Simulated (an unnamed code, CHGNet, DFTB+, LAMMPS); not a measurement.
## How well does each level of theory give the elastic constant C12 of fcc Ni?

Reference value: 151 GPa (measured, 0 K, low-temperature values given for 0 K; zero-point effects included; as tabulated in Li et al. (2021), arXiv:2102.01972).

```
level (code)                   value (GPa)  cell (Å³/atom)  difference (%)
-----------------------------  -----------  --------------  --------------
MEAM library.meam-Ni (LAMMPS)          148           10.90            -2.0
GFN1-xTB as cut by DFTB+              51.8           14.02             -66
CHGNet-r²SCAN                          210           10.53             +39
LDA (unnamed code)                           208           10.03             +38
PBE (unnamed code)                           157           10.89            +4.0
PBEsol (unnamed code)                        184           10.38             +22
```

Leaving aside MEAM library.meam-Ni (such potentials are often fitted to it), GFN1-xTB as cut by DFTB+ (doubt noted below): Of the ranked levels PBE (+4.0 %) comes nearest. Once the reference is moved by up to 5.0 % (a margin picked here for doubts on the reference and the settings, and for temperature and zero-point motion) and values within 1.7 % count as equal, the farthest can be CHGNet-r²SCAN (+39 %) or LDA (+38 %). Of the ranked levels only PBE lands within 10 %.

The measured value isn't corrected to a static lattice, so vibrations enter the comparison. Spin-polarised runs: LDA (parallel moments), PBE (parallel moments), PBEsol (parallel moments). GFN1-xTB as cut by DFTB+: the relaxed volume lies over a fifth from the starting cell. GFN1-xTB as cut by DFTB+: the method was fitted mainly to molecules. GFN1-xTB as cut by DFTB+: this magnet was run without spin. GFN1-xTB as cut by DFTB+: codes differ in how they cut the long-range tail of xTB's charge interaction in a crystal, so the value belongs to this code. Each level is taken at its own relaxed cell. The unnamed code's density-functional and Hartree–Fock values are scalar-relativistic unless marked +SOC, with PAW data made under PBE.

Empirical potentials (MEAM library.meam-Ni) are fitted to chosen data: where that held the value shown, agreement is built in, and what lay outside the fit can be far off. Machine-learned potentials (CHGNet-r²SCAN) are trained on DFT data: a solid inside that data is no test of them.

Differences are worked out from the printed values.

The unnamed code is a program for electronic structure.
